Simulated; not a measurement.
Cr (bcc (W type), Im-3m) is relaxed with DFT-r²SCAN with PAW potentials. What lattice parameters of the conventional cell result?

a = 2.959 Å.

These are the values of the symmetrised cell.

Measured, for comparison: a (Å) 2.877 [static lattice; 0 K; as given in H. Levämäki, M. P. J. Punkkinen, K. Kokko et al., Physical Review B (2014), arXiv:1402.3671] against 2.959. The calculation is for a static lattice.

The r²SCAN relaxation kept the symmetry of its start, as lowered by the spin order. Magnetic state: antiferromagnetic, chosen from 3 collinear starts compared on coarse meshes (ties went to the first, and starts can fall back to one state), not a proven ground state. Textbook magnetic order: a spin-density-wave antiferromagnet. Other orbital occupations within this spin state were not tried.

Potentials: the later of the program's two PAW sets.
